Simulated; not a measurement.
# AlP+ (quartet): B3LYP, wB97M-V over a scan of the distance Al1–P2, cc-pVDZ

How well do these functionals follow the top wave-function level for AlP+ (quartet) over a scan of the distance Al1–P2?

Program: an electronic-structure code, Gaussian basis. Level of theory: cc-pVDZ, all electrons in the functionals. These are calculated values, not measurements.

To be run: B3LYP, wB97M-V, at 1.958 Å; 2.201 Å; 2.460 Å; 2.756 Å; 3.074 Å; 3.360 Å; 4.025 Å; 4.651 Å; 5.321 Å; 6.557 Å; 8.265 Å.

25 further runs of the same task are left out: 6 for a known fault of the program, 12 that didn't finish, 7 set aside as unsound or not needed. Runs told in other sessions of the task aren't counted.

**1. The system**

The geometry derives from a PBE0/def2-TZVP stationary point (not a proven minimum). One bond is set to the value named and the two fragments are kept rigid.

2 atoms, charge 1, spin multiplicity 4.

Atoms are counted from 1 here; the program's logs count them from 0.

Bond lengths: Al1–P2 2.460 Å.

No dispersion term is added; wB97M-V holds VV10 nonlocal correlation. B3LYP takes the VWN-RPA correlation.

The geometry shown and the zero of energy belong to the point 2.460 Å. The yardstick, FCI, and other wave-function levels (R restricted, U unrestricted, valence and pair active spaces) come from earlier runs.

**2. B3LYP, 1.958 Å**

File in.yaml:

```yaml
crystal:
  periodic: [false, false, false]
  atoms:
    - {symbol: Al, position_ang: [0.000000, 0.000000, 0.000000]}
    - {symbol: P, position_ang: [0.000000, 0.000000, 1.958000]}
basis:
  gaussian: {orbitals: cc-pVDZ}
total_charge: 1
magnetization: {spin_polarized: true, initial_magnetization: 3}
hamiltonian: {xc: {name: B3LYP}}
```

Launch:

```
dft run in.yaml --threads 1 --pin off --events-out ev --progress --plain --max-ram 2393MiB
```

Standard output:

```text
Functional definition: B3LYP
  name "B3LYP"
  cite "Stephens, Devlin, Chabalowski & Frisch, J. Phys. Chem. 98, 11623 (1994) doi:10.1021/j100096a001"
  cite "Becke, Phys. Rev. A 38, 3098 (1988) doi:10.1103/PhysRevA.38.3098"
  cite "Lee, Yang & Parr, Phys. Rev. B 37, 785 (1988) doi:10.1103/PhysRevB.37.785"
  cite "Vosko, Wilk & Nusair, Can. J. Phys. 58, 1200 (1980) doi:10.1139/p80-159"
  parameter a0 = 0.2
  parameter ax = 0.72
  parameter ac = 0.81
  exchange = (1 - a0 - ax)*slater_x + ax*b88_x + a0*exact_x
  correlation = (1 - ac)*vwn_rpa_c + ac*lyp_c
374 factors; integrals over basis functions are off by at most 8.7e-4 eV
mean field evaluation 1: about -15873.0397 eV, gradient 1.6e1 eV
mean field evaluation 2: about -15871.0858 eV, gradient 2.1e1 eV
mean field evaluation 4: about -15875.2116 eV, gradient 6.9e-1 eV
mean field evaluation 8: about -15875.2595 eV, gradient 1.2e-2 eV
mean field evaluation 16: about -15875.2595 eV, gradient 8.5e-5 eV
mean field -15875.25949803 eV, -583.4050259152 hartree, gradient 8.5e-5 eV, S^2 3.752920; 0 other end points of the search recorded, 0 dependent functions left out
reference -15875.25968181 eV, -583.4050326691 hartree; 15, 12 occupied and 21, 24 virtual orbitals, 374 factors
Total energy: -15875.25968181 eV, -583.4050326691 hartree
```

It took 0.45 s on 1 thread of AMD EPYC 9R45, shared host.

From the report: ⟨S²⟩ of the determinant 3.753 (pure quartet: 3.75).

**3. B3LYP, 2.201 Å**

in.yaml: that of step 2 with these lines changed.

```diff
@@ -4,3 +4,3 @@
     - {symbol: Al, position_ang: [0.000000, 0.000000, 0.000000]}
-    - {symbol: P, position_ang: [0.000000, 0.000000, 1.958000]}
+    - {symbol: P, position_ang: [0.000000, 0.000000, 2.201000]}
 basis:
```

The command is unchanged.

Standard output, cut to the lines that bear on the results:

```text
Functional definition: B3LYP
  name "B3LYP"
  cite "Stephens, Devlin, Chabalowski & Frisch, J. Phys. Chem. 98, 11623 (1994) doi:10.1021/j100096a001"
  cite "Becke, Phys. Rev. A 38, 3098 (1988) doi:10.1103/PhysRevA.38.3098"
  cite "Lee, Yang & Parr, Phys. Rev. B 37, 785 (1988) doi:10.1103/PhysRevB.37.785"
  cite "Vosko, Wilk & Nusair, Can. J. Phys. 58, 1200 (1980) doi:10.1139/p80-159"
[...]
374 factors; integrals over basis functions are off by at most 7.2e-4 eV
[...]
mean field -15876.48437389 eV, -583.4500392730 hartree, gradient 8.1e-5 eV, S^2 3.754840; 0 other end points of the search recorded, 0 dependent functions left out
reference -15876.48456194 eV, -583.4500461835 hartree; 15, 12 occupied and 21, 24 virtual orbitals, 374 factors
Total energy: -15876.48456194 eV, -583.4500461835 hartree
```

Wall time 0.45 s (1 thread of AMD EPYC 9R45, shared host).

From the report: ⟨S²⟩ of the determinant 3.755 (pure quartet: 3.75).

**4. B3LYP, 2.460 Å**

in.yaml: that of step 3 with these lines changed.

```diff
@@ -4,3 +4,3 @@
     - {symbol: Al, position_ang: [0.000000, 0.000000, 0.000000]}
-    - {symbol: P, position_ang: [0.000000, 0.000000, 2.201000]}
+    - {symbol: P, position_ang: [0.000000, 0.000000, 2.459800]}
 basis:
```

Same command.

Standard output, cut to the lines that bear on the results:

```text
Functional definition: B3LYP
  name "B3LYP"
  cite "Stephens, Devlin, Chabalowski & Frisch, J. Phys. Chem. 98, 11623 (1994) doi:10.1021/j100096a001"
  cite "Becke, Phys. Rev. A 38, 3098 (1988) doi:10.1103/PhysRevA.38.3098"
  cite "Lee, Yang & Parr, Phys. Rev. B 37, 785 (1988) doi:10.1103/PhysRevB.37.785"
  cite "Vosko, Wilk & Nusair, Can. J. Phys. 58, 1200 (1980) doi:10.1139/p80-159"
[...]
374 factors; integrals over basis functions are off by at most 8.3e-4 eV
[...]
mean field -15876.79943243 eV, -583.4616174607 hartree, gradient 1.5e-5 eV, S^2 3.757701; 0 other end points of the search recorded, 0 dependent functions left out
reference -15876.79962597 eV, -583.4616245730 hartree; 15, 12 occupied and 21, 24 virtual orbitals, 374 factors
Total energy: -15876.79962597 eV, -583.4616245730 hartree
```

It took 0.51 s on 1 thread of AMD EPYC 9R45, shared host.

From the report: ⟨S²⟩ of the determinant 3.758 (pure quartet: 3.75).

**5. B3LYP, 2.756 Å**

in.yaml: that of step 4 with these lines changed.

```diff
@@ -4,3 +4,3 @@
     - {symbol: Al, position_ang: [0.000000, 0.000000, 0.000000]}
-    - {symbol: P, position_ang: [0.000000, 0.000000, 2.459800]}
+    - {symbol: P, position_ang: [0.000000, 0.000000, 2.756000]}
 basis:
```

Launched as before.

Standard output, cut to the lines that bear on the results:

```text
Functional definition: B3LYP
  name "B3LYP"
  cite "Stephens, Devlin, Chabalowski & Frisch, J. Phys. Chem. 98, 11623 (1994) doi:10.1021/j100096a001"
  cite "Becke, Phys. Rev. A 38, 3098 (1988) doi:10.1103/PhysRevA.38.3098"
  cite "Lee, Yang & Parr, Phys. Rev. B 37, 785 (1988) doi:10.1103/PhysRevB.37.785"
  cite "Vosko, Wilk & Nusair, Can. J. Phys. 58, 1200 (1980) doi:10.1139/p80-159"
[...]
374 factors; integrals over basis functions are off by at most 1.0e-3 eV
[...]
mean field -15876.77542240 eV, -583.4607351084 hartree, gradient 5.8e-5 eV, S^2 3.758258; 0 other end points of the search recorded, 0 dependent functions left out
reference -15876.77562161 eV, -583.4607424292 hartree; 15, 12 occupied and 21, 24 virtual orbitals, 374 factors
Total energy: -15876.77562161 eV, -583.4607424292 hartree
```

Run time: 0.45 s. Hardware: 1 thread of AMD EPYC 9R45, shared host.

From the report: ⟨S²⟩ of the determinant 3.758 (pure quartet: 3.75).

From 2.460 Å: +0.024 eV.

**6. B3LYP, 3.074 Å**

in.yaml: that of step 5 with these lines changed.

```diff
@@ -4,3 +4,3 @@
     - {symbol: Al, position_ang: [0.000000, 0.000000, 0.000000]}
-    - {symbol: P, position_ang: [0.000000, 0.000000, 2.756000]}
+    - {symbol: P, position_ang: [0.000000, 0.000000, 3.074000]}
 basis:
```

The command is unchanged.

Standard output, cut to the lines that bear on the results:

```text
Functional definition: B3LYP
  name "B3LYP"
  cite "Stephens, Devlin, Chabalowski & Frisch, J. Phys. Chem. 98, 11623 (1994) doi:10.1021/j100096a001"
  cite "Becke, Phys. Rev. A 38, 3098 (1988) doi:10.1103/PhysRevA.38.3098"
  cite "Lee, Yang & Parr, Phys. Rev. B 37, 785 (1988) doi:10.1103/PhysRevB.37.785"
  cite "Vosko, Wilk & Nusair, Can. J. Phys. 58, 1200 (1980) doi:10.1139/p80-159"
[...]
374 factors; integrals over basis functions are off by at most 7.1e-4 eV
[...]
mean field -15876.65964839 eV, -583.4564804919 hartree, gradient 5.1e-5 eV, S^2 3.755358; 0 other end points of the search recorded, 0 dependent functions left out
reference -15876.65985370 eV, -583.4564880371 hartree; 15, 12 occupied and 21, 24 virtual orbitals, 374 factors
Total energy: -15876.65985370 eV, -583.4564880371 hartree
```

Run time: 0.48 s. Hardware: 1 thread of AMD EPYC 9R45, shared host.

From the report: ⟨S²⟩ of the determinant 3.755 (pure quartet: 3.75).

From 2.460 Å: +0.140 eV.

**7. B3LYP, 3.360 Å**

in.yaml: that of step 6 with these lines changed.

```diff
@@ -4,3 +4,3 @@
     - {symbol: Al, position_ang: [0.000000, 0.000000, 0.000000]}
-    - {symbol: P, position_ang: [0.000000, 0.000000, 3.074000]}
+    - {symbol: P, position_ang: [0.000000, 0.000000, 3.360000]}
 basis:
```

Launched as before.

Standard output, cut to the lines that bear on the results:

```text
Functional definition: B3LYP
  name "B3LYP"
  cite "Stephens, Devlin, Chabalowski & Frisch, J. Phys. Chem. 98, 11623 (1994) doi:10.1021/j100096a001"
  cite "Becke, Phys. Rev. A 38, 3098 (1988) doi:10.1103/PhysRevA.38.3098"
  cite "Lee, Yang & Parr, Phys. Rev. B 37, 785 (1988) doi:10.1103/PhysRevB.37.785"
  cite "Vosko, Wilk & Nusair, Can. J. Phys. 58, 1200 (1980) doi:10.1139/p80-159"
[...]
374 factors; integrals over basis functions are off by at most 5.9e-4 eV
[...]
mean field -15876.55589353 eV, -583.4526675711 hartree, gradient 1.1e-5 eV, S^2 3.752867; 0 other end points of the search recorded, 0 dependent functions left out
reference -15876.55610523 eV, -583.4526753508 hartree; 15, 12 occupied and 21, 24 virtual orbitals, 374 factors
Total energy: -15876.55610523 eV, -583.4526753508 hartree
```

Run time: 0.45 s. Hardware: 1 thread of AMD EPYC 9R45, shared host.

From the report: ⟨S²⟩ of the determinant 3.753 (pure quartet: 3.75).

From 2.460 Å: +0.244 eV.

**8. B3LYP, 4.025 Å**

in.yaml: that of step 7 with these lines changed.

```diff
@@ -4,3 +4,3 @@
     - {symbol: Al, position_ang: [0.000000, 0.000000, 0.000000]}
-    - {symbol: P, position_ang: [0.000000, 0.000000, 3.360000]}
+    - {symbol: P, position_ang: [0.000000, 0.000000, 4.025000]}
 basis:
```

The command is unchanged.

Standard output, cut to the lines that bear on the results:

```text
Functional definition: B3LYP
  name "B3LYP"
  cite "Stephens, Devlin, Chabalowski & Frisch, J. Phys. Chem. 98, 11623 (1994) doi:10.1021/j100096a001"
  cite "Becke, Phys. Rev. A 38, 3098 (1988) doi:10.1103/PhysRevA.38.3098"
  cite "Lee, Yang & Parr, Phys. Rev. B 37, 785 (1988) doi:10.1103/PhysRevB.37.785"
  cite "Vosko, Wilk & Nusair, Can. J. Phys. 58, 1200 (1980) doi:10.1139/p80-159"
[...]
374 factors; integrals over basis functions are off by at most 4.0e-4 eV
[...]
mean field -15876.37065413 eV, -583.4458601488 hartree, gradient 2.2e-5 eV, S^2 3.750640; 0 other end points of the search recorded, 0 dependent functions left out
reference -15876.37087949 eV, -583.4458684305 hartree; 15, 12 occupied and 21, 24 virtual orbitals, 374 factors
Total energy: -15876.37087949 eV, -583.4458684305 hartree
```

Wall time 0.42 s (1 thread of AMD EPYC 9R45, shared host).

From the report: ⟨S²⟩ of the determinant 3.751 (pure quartet: 3.75).

From 2.460 Å: +0.429 eV.

**9. B3LYP, 4.651 Å**

in.yaml: that of step 8 with these lines changed.

```diff
@@ -4,3 +4,3 @@
     - {symbol: Al, position_ang: [0.000000, 0.000000, 0.000000]}
-    - {symbol: P, position_ang: [0.000000, 0.000000, 4.025000]}
+    - {symbol: P, position_ang: [0.000000, 0.000000, 4.651000]}
 basis:
```

Same command.

Standard output, cut to the lines that bear on the results:

```text
Functional definition: B3LYP
  name "B3LYP"
  cite "Stephens, Devlin, Chabalowski & Frisch, J. Phys. Chem. 98, 11623 (1994) doi:10.1021/j100096a001"
  cite "Becke, Phys. Rev. A 38, 3098 (1988) doi:10.1103/PhysRevA.38.3098"
  cite "Lee, Yang & Parr, Phys. Rev. B 37, 785 (1988) doi:10.1103/PhysRevB.37.785"
  cite "Vosko, Wilk & Nusair, Can. J. Phys. 58, 1200 (1980) doi:10.1139/p80-159"
[...]
374 factors; integrals over basis functions are off by at most 2.5e-4 eV
[...]
mean field -15876.26414123 eV, -583.4419458720 hartree, gradient 6.2e-5 eV, S^2 3.750275; 0 other end points of the search recorded, 0 dependent functions left out
reference -15876.26438274 eV, -583.4419547473 hartree; 15, 12 occupied and 21, 24 virtual orbitals, 374 factors
Total energy: -15876.26438274 eV, -583.4419547473 hartree
```

It took 0.45 s on 1 thread of AMD EPYC 9R45, shared host.

From the report: ⟨S²⟩ of the determinant 3.750 (pure quartet: 3.75).

From 2.460 Å: +0.535 eV.

**10. B3LYP, 5.321 Å**

in.yaml: that of step 9 with these lines changed.

```diff
@@ -4,3 +4,3 @@
     - {symbol: Al, position_ang: [0.000000, 0.000000, 0.000000]}
-    - {symbol: P, position_ang: [0.000000, 0.000000, 4.651000]}
+    - {symbol: P, position_ang: [0.000000, 0.000000, 5.321000]}
 basis:
```

The command is unchanged.

Standard output, cut to the lines that bear on the results:

```text
Functional definition: B3LYP
  name "B3LYP"
  cite "Stephens, Devlin, Chabalowski & Frisch, J. Phys. Chem. 98, 11623 (1994) doi:10.1021/j100096a001"
  cite "Becke, Phys. Rev. A 38, 3098 (1988) doi:10.1103/PhysRevA.38.3098"
  cite "Lee, Yang & Parr, Phys. Rev. B 37, 785 (1988) doi:10.1103/PhysRevB.37.785"
  cite "Vosko, Wilk & Nusair, Can. J. Phys. 58, 1200 (1980) doi:10.1139/p80-159"
[...]
374 factors; integrals over basis functions are off by at most 3.3e-4 eV
[...]
mean field -15876.20297653 eV, -583.4396981105 hartree, gradient 3.3e-5 eV, S^2 3.750199; 4 other end points of the search recorded, 0 dependent functions left out
reference -15876.20322873 eV, -583.4397073787 hartree; 15, 12 occupied and 21, 24 virtual orbitals, 374 factors
Total energy: -15876.20322873 eV, -583.4397073787 hartree
```

Run time: 0.66 s. Hardware: 1 thread of AMD EPYC 9R45, shared host.

From the report: ⟨S²⟩ of the determinant 3.750 (pure quartet: 3.75).

From 2.460 Å: +0.596 eV.

**11. B3LYP, 6.557 Å**

in.yaml: that of step 10 with these lines changed.

```diff
@@ -4,3 +4,3 @@
     - {symbol: Al, position_ang: [0.000000, 0.000000, 0.000000]}
-    - {symbol: P, position_ang: [0.000000, 0.000000, 5.321000]}
+    - {symbol: P, position_ang: [0.000000, 0.000000, 6.557000]}
 basis:
```

Launched as before.

Standard output, cut to the lines that bear on the results:

```text
Functional definition: B3LYP
  name "B3LYP"
  cite "Stephens, Devlin, Chabalowski & Frisch, J. Phys. Chem. 98, 11623 (1994) doi:10.1021/j100096a001"
  cite "Becke, Phys. Rev. A 38, 3098 (1988) doi:10.1103/PhysRevA.38.3098"
  cite "Lee, Yang & Parr, Phys. Rev. B 37, 785 (1988) doi:10.1103/PhysRevB.37.785"
  cite "Vosko, Wilk & Nusair, Can. J. Phys. 58, 1200 (1980) doi:10.1139/p80-159"
[...]
374 factors; integrals over basis functions are off by at most 1.4e-4 eV
[...]
mean field -15876.16455738 eV, -583.4382862327 hartree, gradient 1.1e-5 eV, S^2 3.750179; 5 other end points of the search recorded, 0 dependent functions left out
reference -15876.16483736 eV, -583.4382965220 hartree; 15, 12 occupied and 21, 24 virtual orbitals, 374 factors
Total energy: -15876.16483736 eV, -583.4382965220 hartree
```

It took 0.66 s on 1 thread of AMD EPYC 9R45, shared host.

From the report: ⟨S²⟩ of the determinant 3.750 (pure quartet: 3.75).

From 2.460 Å: +0.635 eV.

**12. B3LYP, 8.265 Å**

in.yaml: that of step 11 with these lines changed.

```diff
@@ -4,3 +4,3 @@
     - {symbol: Al, position_ang: [0.000000, 0.000000, 0.000000]}
-    - {symbol: P, position_ang: [0.000000, 0.000000, 6.557000]}
+    - {symbol: P, position_ang: [0.000000, 0.000000, 8.265000]}
 basis:
```

The command is unchanged.

Standard output, cut to the lines that bear on the results:

```text
Functional definition: B3LYP
  name "B3LYP"
  cite "Stephens, Devlin, Chabalowski & Frisch, J. Phys. Chem. 98, 11623 (1994) doi:10.1021/j100096a001"
  cite "Becke, Phys. Rev. A 38, 3098 (1988) doi:10.1103/PhysRevA.38.3098"
  cite "Lee, Yang & Parr, Phys. Rev. B 37, 785 (1988) doi:10.1103/PhysRevB.37.785"
  cite "Vosko, Wilk & Nusair, Can. J. Phys. 58, 1200 (1980) doi:10.1139/p80-159"
[...]
374 factors; integrals over basis functions are off by at most 9.8e-5 eV
[...]
mean field -15876.15637180 eV, -583.4379854183 hartree, gradient 8.4e-6 eV, S^2 3.750180; 2 other end points of the search recorded, 0 dependent functions left out
reference -15876.15667936 eV, -583.4379967210 hartree; 15, 12 occupied and 21, 24 virtual orbitals, 374 factors
Total energy: -15876.15667936 eV, -583.4379967210 hartree
```

It took 1.3 s on 1 thread of AMD EPYC 9R45, shared host.

From the report: ⟨S²⟩ of the determinant 3.750 (pure quartet: 3.75).

From 2.460 Å: +0.643 eV.

**13. wB97M-V, 1.958 Å**

File in.yaml:

```yaml
crystal:
  periodic: [false, false, false]
  atoms:
    - {symbol: Al, position_ang: [0.000000, 0.000000, 0.000000]}
    - {symbol: P, position_ang: [0.000000, 0.000000, 1.958000]}
basis:
  gaussian: {orbitals: cc-pVDZ}
total_charge: 1
magnetization: {spin_polarized: true, initial_magnetization: 3}
hamiltonian: {xc: {name: wB97M-V}}
output: {orbitals: {seedname: orbitals}}
```

The command is unchanged.

Standard output, cut to the lines that bear on the results:

```text
Functional definition: wB97M-V
  name "wB97M-V"
  cite "Mardirossian & Head-Gordon, J. Chem. Phys. 144, 214110 (2016) doi:10.1063/1.4952647"
  cite "Becke, J. Chem. Phys. 107, 8554 (1997) doi:10.1063/1.475007"
  cite "Vydrov & Van Voorhis, J. Chem. Phys. 133, 244103 (2010) doi:10.1063/1.3521275"
  # Of w^i u^j: cxij and so on, Table III.
[...]
  gx(w, u) = 1 - cx + cx01*u + cx10*w
  gss(w, u) = css00 + css04*u^4 + css10*w + css20*w^2 + css43*w^4*u^3
  gos(w, u) = cos00 + cos10*w + (cos20 + cos21*u)*w^2 + (cos60 + cos61*u)*w^6
[...]
      + integral(e_c_pw_mod_opposite_spin*gos(b97_w_opposite, b97_u_opposite)) + vv10(b, c)
374 factors; integrals over basis functions are off by at most 8.7e-4 eV
117 factors; integrals over basis functions are off by at most 2.3e-5 eV
[...]
mean field -15873.46222190 eV, -583.3389772357 hartree, gradient 3.6e-5 eV, S^2 3.752928; 0 other end points of the search recorded, 0 dependent functions left out
reference -15873.46225306 eV, -583.3389783807 hartree; 15, 12 occupied and 21, 24 virtual orbitals, 374 factors
Total energy: -15873.46225306 eV, -583.3389783807 hartree
```

Wall time 1.6 s (1 thread of AMD EPYC 9R45, shared host).

From the report: ⟨S²⟩ of the determinant 3.753 (pure quartet: 3.75).

**14. wB97M-V, 2.201 Å**

File in.yaml:

```yaml
crystal:
  periodic: [false, false, false]
  atoms:
    - {symbol: Al, position_ang: [0.000000, 0.000000, 0.000000]}
    - {symbol: P, position_ang: [0.000000, 0.000000, 2.201000]}
basis:
  gaussian: {orbitals: cc-pVDZ}
total_charge: 1
magnetization: {spin_polarized: true, initial_magnetization: 3}
hamiltonian: {xc: {name: wB97M-V}}
output: {forces: true, orbitals: {seedname: orbitals}}
```

The command is unchanged.

Standard output, cut to the lines that bear on the results:

```text
Functional definition: wB97M-V
  name "wB97M-V"
  cite "Mardirossian & Head-Gordon, J. Chem. Phys. 144, 214110 (2016) doi:10.1063/1.4952647"
  cite "Becke, J. Chem. Phys. 107, 8554 (1997) doi:10.1063/1.475007"
  cite "Vydrov & Van Voorhis, J. Chem. Phys. 133, 244103 (2010) doi:10.1063/1.3521275"
  # Of w^i u^j: cxij and so on, Table III.
[...]
  gx(w, u) = 1 - cx + cx01*u + cx10*w
  gss(w, u) = css00 + css04*u^4 + css10*w + css20*w^2 + css43*w^4*u^3
  gos(w, u) = cos00 + cos10*w + (cos20 + cos21*u)*w^2 + (cos60 + cos61*u)*w^6
[...]
      + integral(e_c_pw_mod_opposite_spin*gos(b97_w_opposite, b97_u_opposite)) + vv10(b, c)
374 factors; integrals over basis functions are off by at most 7.2e-4 eV
117 factors; integrals over basis functions are off by at most 2.2e-5 eV
[...]
mean field -15874.66168096 eV, -583.3830565430 hartree, gradient 7.3e-5 eV, S^2 3.755649; 0 other end points of the search recorded, 0 dependent functions left out
[...]
reference -15874.66171266 eV, -583.3830577081 hartree; 15, 12 occupied and 21, 24 virtual orbitals, 374 factors
Total energy: -15874.66171266 eV, -583.3830577081 hartree
Atom 0 at     0.000000     0.000000     0.000000 Å, force     0.000000     0.000000    -2.480335 eV/Å
Atom 1 at     0.000000     0.000000     2.201000 Å, force    -0.000000     0.000000     2.480335 eV/Å
Dipole moment:    -0.000000     0.000000    -0.591705 e Å
```

It took 1.9 s on 1 thread of AMD EPYC 9R45, shared host.

From the report: ⟨S²⟩ of the determinant 3.756 (pure quartet: 3.75).

**15. wB97M-V, 2.460 Å**

in.yaml: that of step 14 with these lines changed.

```diff
@@ -4,3 +4,3 @@
     - {symbol: Al, position_ang: [0.000000, 0.000000, 0.000000]}
-    - {symbol: P, position_ang: [0.000000, 0.000000, 2.201000]}
+    - {symbol: P, position_ang: [0.000000, 0.000000, 2.459800]}
 basis:
```

Launched as before.

Standard output, cut to the lines that bear on the results:

```text
Functional definition: wB97M-V
  name "wB97M-V"
  cite "Mardirossian & Head-Gordon, J. Chem. Phys. 144, 214110 (2016) doi:10.1063/1.4952647"
  cite "Becke, J. Chem. Phys. 107, 8554 (1997) doi:10.1063/1.475007"
  cite "Vydrov & Van Voorhis, J. Chem. Phys. 133, 244103 (2010) doi:10.1063/1.3521275"
  # Of w^i u^j: cxij and so on, Table III.
[...]
  gx(w, u) = 1 - cx + cx01*u + cx10*w
  gss(w, u) = css00 + css04*u^4 + css10*w + css20*w^2 + css43*w^4*u^3
  gos(w, u) = cos00 + cos10*w + (cos20 + cos21*u)*w^2 + (cos60 + cos61*u)*w^6
[...]
      + integral(e_c_pw_mod_opposite_spin*gos(b97_w_opposite, b97_u_opposite)) + vv10(b, c)
374 factors; integrals over basis functions are off by at most 8.3e-4 eV
117 factors; integrals over basis functions are off by at most 1.1e-5 eV
[...]
mean field -15874.98397839 eV, -583.3949007553 hartree, gradient 3.6e-5 eV, S^2 3.758748; 0 other end points of the search recorded, 0 dependent functions left out
[...]
reference -15874.98401067 eV, -583.3949019416 hartree; 15, 12 occupied and 21, 24 virtual orbitals, 374 factors
Total energy: -15874.98401067 eV, -583.3949019416 hartree
Atom 0 at     0.000000     0.000000     0.000000 Å, force     0.000000     0.000000    -0.441690 eV/Å
Atom 1 at     0.000000     0.000000     2.459800 Å, force     0.000000    -0.000000     0.441690 eV/Å
Dipole moment:    -0.000000    -0.000000    -0.647788 e Å
```

It took 2 s on 1 thread of AMD EPYC 9R45, shared host.

From the report: ⟨S²⟩ of the determinant 3.759 (pure quartet: 3.75).

[end of part 1 of 2]
